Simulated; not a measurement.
# SiPNH+ (quintet): correlated methods under varied settings

Aim: run SiPNH+ (quintet) at one geometry under a spread of methods and options, and see what each costs and gives.

Computed with an electronic-structure code, Gaussian basis. Level: the settings change from run to run.

31 further runs of the same task are left out: 16 that didn't finish, 15 set aside as unsound or not needed.

### 1 What is computed

The geometry is a PBE0/def2-TZVP stationary point (not a proven minimum) of the parent state, kept for this charge and spin.

4 atoms, charge 1, spin multiplicity 5.

Atoms are counted from 1 here; the program's logs count them from 0.

Bond lengths: N1–Si2 1.684 Å, Si2–P3 2.147 Å, Si2–H4 1.486 Å. Angles: N1–Si2–P3 124.6°, N1–Si2–H4 115.7°, P3–Si2–H4 119.7°.

Coordinates:

```
N     0.00000   -0.65368    1.90891
Si    0.00000    0.42494    0.61545
P     0.00000   -0.15043   -1.45312
H     0.00000    1.86583    0.97824
```

### 2 CCSD(T) on UHF/cc-pVDZ

File in.yaml:

```yaml
crystal:
  periodic: [false, false, false]
  atoms:
    - {symbol: N, position_ang: [0.000000, -0.653684, 1.908908]}
    - {symbol: Si, position_ang: [0.000000, 0.424943, 0.615445]}
    - {symbol: P, position_ang: [0.000000, -0.150432, -1.453120]}
    - {symbol: H, position_ang: [0.000000, 1.865832, 0.978241]}
basis:
  gaussian: {orbitals: cc-pVDZ}
total_charge: 1
magnetization: {spin_polarized: true, initial_magnetization: 4}
correlation: {method: ccsd_t, electrons: outside_noble_gas, diis_vectors: 12}
```

Run with:

```console
$ dft run in.yaml --threads 1 --pin off --events-out ev --progress --plain --max-ram 2393MiB
```

Log:

```text
Functional definition: HF
  name "HF"
  cite "Fock, Z. Phys. 61, 126 (1930) doi:10.1007/BF01340294"
  parent pbe
  exchange = exact_x
  correlation = 0
555 factors; integrals over basis functions are off by at most 1.0e-3 eV
mean field evaluation 1: about -18611.4495 eV, gradient 3.2e1 eV
mean field evaluation 2: about -18611.4559 eV, gradient 3.2e1 eV
mean field evaluation 4: about -18618.6814 eV, gradient 4.8e0 eV
mean field evaluation 8: about -18620.0887 eV, gradient 1.2e0 eV
mean field evaluation 16: about -18620.2181 eV, gradient 1.0e-2 eV
mean field evaluation 32: about -18621.1227 eV, gradient 2.3e-6 eV
mean field evaluation 64: about -18620.4429 eV, gradient 5.5e0 eV
mean field evaluation 96: about -18621.0956 eV, gradient 2.0e0 eV
mean field evaluation 128: about -18620.2168 eV, gradient 1.2e-1 eV
mean field evaluation 160: about -18618.0294 eV, gradient 1.4e0 eV
mean field evaluation 192: about -18621.1227 eV, gradient 6.9e-3 eV
mean field evaluation 224: about -18614.0350 eV, gradient 1.3e1 eV
mean field evaluation 256: about -18621.1227 eV, gradient 4.8e-3 eV
mean field evaluation 288: about -18616.2237 eV, gradient 1.2e-1 eV
mean field evaluation 320: about -18613.0861 eV, gradient 9.3e0 eV
mean field evaluation 352: about -18618.3016 eV, gradient 2.1e0 eV
mean field evaluation 384: about -18618.0177 eV, gradient 1.6e-1 eV
mean field -18621.12266065 eV, -684.3136359285 hartree, gradient 1.9e-6 eV, S^2 6.027234; 8 other end points of the search recorded, 0 dependent functions left out
determinant -18621.12266065 eV, -684.3136359285 hartree, with singles and doubles -18628.84599109 eV, -684.5974630871 hartree
determinant -18620.21811369 eV, -684.2803944410 hartree, with singles and doubles -18628.23554371 eV, -684.5750295599 hartree
determinant -18619.55739522 eV, -684.2561134850 hartree, with singles and doubles -18627.86451846 eV, -684.5613946332 hartree
determinant -18618.01301045 eV, -684.1993583914 hartree, with singles and doubles -18625.89252452 eV, -684.4889251927 hartree
11 core orbitals not correlated: weight in the atoms' cores, before any rotation towards them, 1.000 or more for the frozen orbitals, at most 0.000 for the correlated occupied ones
reference -18621.12266065 eV, -684.3136359285 hartree; 9, 5 occupied and 35, 39 virtual orbitals, 555 factors
second order -6.38540431 eV of doubles, -0.00000000 eV of singles
cycle   1  -7.72417982 eV  change   -8.5e-4 eV  update   2.2e-3
cycle   2  -7.72555875 eV  change   -1.4e-3 eV  update   1.7e-3
cycle   3  -7.72595328 eV  change   -3.9e-4 eV  update   9.1e-4
cycle   4  -7.72618514 eV  change   -2.3e-4 eV  update   3.8e-4
cycle   5  -7.72662210 eV  change   -4.4e-4 eV  update   2.2e-4
cycle   6  -7.72700526 eV  change   -3.8e-4 eV  update   1.6e-4
cycle   7  -7.72683862 eV  change    1.7e-4 eV  update   1.1e-4
cycle   8  -7.72671411 eV  change    1.2e-4 eV  update   4.4e-5
cycle   9  -7.72674105 eV  change   -2.7e-5 eV  update   2.1e-5
cycle  10  -7.72675013 eV  change   -9.1e-6 eV  update   1.1e-5
perturbative correction -0.22681536 eV, -0.0083353108 hartree
Total energy: -18629.07622614 eV, -684.6059240693 hartree
```

It took 24 s on 1 thread of Intel Xeon at 2.50GHz, shared host.

From the report: ⟨S²⟩ of the determinant 6.027 (pure quintet: 6.00); correlation -7.9536 eV; T1 0.024; largest double amplitude 0.03.

### 3 MP2 on ROHF/cc-pVDZ

Changes to in.yaml since step 2:

```diff
@@ -10,3 +10,5 @@
 total_charge: 1
-magnetization: {spin_polarized: true, initial_magnetization: 4}
-correlation: {method: ccsd_t, electrons: outside_noble_gas, diis_vectors: 12}
+magnetization: {spin_polarized: false, initial_magnetization: 4}
+correlation: {method: mp2, electrons: valence}
+accuracy: high
+output: {forces: true}
```

Launched as before.

Log:

```text
Functional definition: HF
  name "HF"
  cite "Fock, Z. Phys. 61, 126 (1930) doi:10.1007/BF01340294"
  parent pbe
  exchange = exact_x
  correlation = 0
1174 factors; integrals over basis functions are off by at most 3.4e-9 eV
mean field evaluation 1: about -18609.8907 eV, gradient 4.3e1 eV
mean field evaluation 2: about -18609.9070 eV, gradient 4.3e1 eV
mean field evaluation 4: about -18614.2872 eV, gradient 2.8e1 eV
mean field evaluation 8: about -18618.1238 eV, gradient 5.6e-1 eV
mean field evaluation 16: about -18618.1365 eV, gradient 6.8e-2 eV
mean field evaluation 32: about -18618.1367 eV, gradient 1.4e-5 eV
mean field evaluation 64: about -18615.4012 eV, gradient 6.2e0 eV
mean field evaluation 96: about -18620.8226 eV, gradient 4.9e-1 eV
mean field evaluation 128: about -18616.2551 eV, gradient 4.4e0 eV
mean field evaluation 160: about -18618.1157 eV, gradient 9.5e-1 eV
mean field evaluation 192: about -18618.1350 eV, gradient 5.9e-8 eV
mean field -18620.83860685 eV, -684.3031971441 hartree, gradient 2.4e-8 eV, S^2 6.000000; 12 other end points of the search recorded, 0 dependent functions left out
mean field evaluation 224: about -18620.1756 eV, gradient 9.1e-1 eV
mean field evaluation 256: about -18620.0772 eV, gradient 6.2e0 eV
11 core orbitals not correlated: weight in the atoms' cores, before any rotation towards them, 1.000 or more for the frozen orbitals, at most 0.000 for the correlated occupied ones
reference -18620.83860685 eV, -684.3031971441 hartree; 9, 5 occupied and 35, 39 virtual orbitals, 1174 factors
second order -6.53686783 eV of doubles, -0.17162424 eV of singles
the calculation of the forces begins
Total energy: -18627.54709892 eV, -684.5497296802 hartree
Atom 0 at     0.000000    -0.653684     1.908908 Å, force     0.000000    -2.229381     2.797269 eV/Å
Atom 1 at     0.000000     0.424943     0.615445 Å, force    -0.000000     2.801310    -1.422577 eV/Å
Atom 2 at     0.000000    -0.150432    -1.453120 Å, force     0.000000    -0.434397    -1.469573 eV/Å
Atom 3 at     0.000000     1.865832     0.978241 Å, force     0.000000    -0.137532     0.094882 eV/Å
Dipole moment:    -0.000000     0.368821    -0.041659 e Å
```

It took 26 s on 1 thread of Intel Xeon at 2.50GHz, shared host.

### 4 MP2 on UHF/cc-pVDZ

Changes to in.yaml since step 3:

```diff
@@ -10,5 +10,4 @@
 total_charge: 1
-magnetization: {spin_polarized: false, initial_magnetization: 4}
-correlation: {method: mp2, electrons: valence}
-accuracy: high
-output: {forces: true}
+magnetization: {spin_polarized: true, initial_magnetization: 4}
+hamiltonian: {pseudopotentials: {relativity: scalar}}
+correlation: {method: mp2, electrons: outside_noble_gas}
```

Launched as before.

Log:

```text
Functional definition: HF
  name "HF"
  cite "Fock, Z. Phys. 61, 126 (1930) doi:10.1007/BF01340294"
  parent pbe
  exchange = exact_x
  correlation = 0
555 factors; integrals over basis functions are off by at most 1.0e-3 eV
mean field evaluation 1: about -18646.8366 eV, gradient 3.2e1 eV
mean field evaluation 2: about -18646.8430 eV, gradient 3.2e1 eV
mean field evaluation 4: about -18654.0560 eV, gradient 4.8e0 eV
mean field evaluation 8: about -18655.4567 eV, gradient 1.2e0 eV
mean field evaluation 16: about -18655.5800 eV, gradient 1.5e-2 eV
mean field evaluation 32: about -18656.4937 eV, gradient 2.2e-6 eV
mean field evaluation 64: about -18656.4403 eV, gradient 2.1e0 eV
mean field evaluation 96: about -18656.4937 eV, gradient 1.7e-6 eV
mean field -18656.49367909 eV, -685.6134968810 hartree, gradient 1.7e-6 eV, S^2 6.027084; 6 other end points of the search recorded, 0 dependent functions left out
11 core orbitals not correlated: weight in the atoms' cores, before any rotation towards them, 1.000 or more for the frozen orbitals, at most 0.000 for the correlated occupied ones
reference -18656.49367909 eV, -685.6134968810 hartree; 9, 5 occupied and 35, 39 virtual orbitals, 555 factors
second order -6.39038766 eV of doubles, -0.00000000 eV of singles
Total energy: -18662.88406675 eV, -685.8483392960 hartree
Relativity: scalar
```

It took 5.5 s on 1 thread of Intel Xeon at 2.50GHz, shared host.

From the report: ⟨S²⟩ of the determinant 6.027 (pure quintet: 6.00).

### 5 BCCD/6-31G*

Changes to in.yaml since step 4:

```diff
@@ -8,6 +8,8 @@
 basis:
-  gaussian: {orbitals: cc-pVDZ}
+  gaussian: {orbitals: "6-31G*", fitting: {mean_field: def2-universal-jkfit}}
 total_charge: 1
 magnetization: {spin_polarized: true, initial_magnetization: 4}
-hamiltonian: {pseudopotentials: {relativity: scalar}}
-correlation: {method: mp2, electrons: outside_noble_gas}
+hamiltonian: {xc: {name: PBE}}
+correlation: {method: bccd, electrons: valence, diis_vectors: 4}
+accuracy: high
+output: {forces: true}
```

Same command.

Log:

```text
Functional definition: PBE
  name "PBE"
  cite "Perdew, Burke & Ernzerhof, Phys. Rev. Lett. 77, 3865 (1996) doi:10.1103/PhysRevLett.77.3865"
  parent pbe
  parameter kappa = 0.804
  parameter beta = 0.06672455060314922
  exchange = pbe_x(kappa = kappa, mu = beta*pi^2/3)
  correlation = pbe_c(beta = beta)
351 factors; integrals over basis functions are off by at most 8.1e-2 eV
mean field evaluation 1: about -18622.9147 eV, gradient 6.5e1 eV
mean field evaluation 2: about -18622.9173 eV, gradient 6.5e1 eV
mean field evaluation 4: about -18629.5276 eV, gradient 4.2e1 eV
mean field evaluation 8: about -18647.4517 eV, gradient 1.1e0 eV
mean field evaluation 16: about -18647.4628 eV, gradient 5.6e-4 eV
mean field evaluation 32: about -18646.8078 eV, gradient 3.0e0 eV
mean field evaluation 64: about -18647.1544 eV, gradient 6.9e-1 eV
mean field evaluation 96: about -18647.4435 eV, gradient 1.6e0 eV
mean field -18647.46280056 eV, -685.2816182163 hartree, gradient 4.2e-8 eV, S^2 6.006879; 6 other end points of the search recorded, 0 dependent functions left out
11 core orbitals not correlated: weight in the atoms' cores, before any rotation towards them, 1.000 or more for the frozen orbitals, at most 0.000 for the correlated occupied ones
reference -18618.77956850 eV, -684.2275288802 hartree; 9, 5 occupied and 35, 39 virtual orbitals, 351 factors
second order -7.01362004 eV of doubles, -0.65082630 eV of singles
cycle   1  -8.01882467 eV  change   -3.5e-1 eV  update   9.5e-2
cycle   2  -8.25386959 eV  change   -2.4e-1 eV  update   4.6e-2
cycle   3  -8.37005716 eV  change   -1.2e-1 eV  update   1.4e-2
cycle   4  -8.37920891 eV  change   -9.2e-3 eV  update   7.6e-3
cycle   5  -8.37765440 eV  change    1.6e-3 eV  update   4.2e-3
cycle   6  -8.37607737 eV  change    1.6e-3 eV  update   2.0e-3
cycle   7  -8.37618647 eV  change   -1.1e-4 eV  update   9.4e-4
cycle   8  -8.37614217 eV  change    4.4e-5 eV  update   4.6e-4
cycle   9  -8.37630939 eV  change   -1.7e-4 eV  update   2.5e-4
cycle  10  -8.37644869 eV  change   -1.4e-4 eV  update   1.5e-4
cycle  11  -8.37648158 eV  change   -3.3e-5 eV  update   1.1e-4
cycle  12  -8.37650331 eV  change   -2.2e-5 eV  update   7.8e-5
cycle  13  -8.37650106 eV  change    2.3e-6 eV  update   5.6e-5
cycle  14  -8.37648126 eV  change    2.0e-5 eV  update   3.3e-5
cycle  15  -8.37647297 eV  change    8.3e-6 eV  update   2.0e-5
cycle  16  -8.37647169 eV  change    1.3e-6 eV  update   1.0e-5
cycle  17  -8.37647143 eV  change    2.6e-7 eV  update   5.0e-6
cycle  18  -8.37647259 eV  change   -1.2e-6 eV  update   3.1e-6
cycle  19  -8.37647279 eV  change   -2.0e-7 eV  update   2.0e-6
cycle  20  -8.37647302 eV  change   -2.3e-7 eV  update   1.3e-6
cycle  21  -8.37647313 eV  change   -1.0e-7 eV  update   9.2e-7
cycle  22  -8.37647302 eV  change    1.0e-7 eV  update   6.8e-7
cycle  23  -8.37647320 eV  change   -1.8e-7 eV  update   3.2e-7
cycle  24  -8.37647314 eV  change    6.2e-8 eV  update   1.8e-7
cycle  25  -8.37647323 eV  change   -9.3e-8 eV  update   1.3e-7
cycle  26  -8.37647324 eV  change   -4.3e-9 eV  update   8.0e-8
cycle  27  -8.37647324 eV  change   7.3e-10 eV  update   5.3e-8
cycle  28  -8.37647325 eV  change   -7.0e-9 eV  update   3.7e-8
cycle  29  -8.37647321 eV  change    3.4e-8 eV  update   7.8e-8
cycle  30  -8.37647322 eV  change   -1.1e-8 eV  update   2.6e-8
cycle  31  -8.37647322 eV  change    5.2e-9 eV  update   1.1e-8
cycle  32  -8.37647322 eV  change  -9.7e-10 eV  update   5.8e-9
cycle  33  -8.37647322 eV  change    1.1e-9 eV  update   2.4e-9
cycle  34  -8.37647322 eV  change  -2.9e-10 eV  update   1.0e-9
the calculation of the forces begins
Total energy: -18627.15604171 eV, -684.5353585932 hartree
Atom 0 at     0.000000    -0.653684     1.908908 Å, force    -0.000000    -1.968179     2.471744 eV/Å
Atom 1 at     0.000000     0.424943     0.615445 Å, force    -0.000000     2.460383    -1.201134 eV/Å
Atom 2 at     0.000000    -0.150432    -1.453120 Å, force    -0.000000    -0.416121    -1.380922 eV/Å
Atom 3 at     0.000000     1.865832     0.978241 Å, force    -0.000000    -0.076082     0.110311 eV/Å
Dipole moment:     0.000000     0.401512    -0.051430 e Å
```

Run time: 49 s. Hardware: 1 thread of Intel Xeon at 2.50GHz, shared host; peak memory 0.28 GiB.

From the report: ⟨S²⟩ of the determinant 6.007 (pure quintet: 6.00); correlation -8.3765 eV; largest double amplitude 0.03.

[end of part 1 of 2]
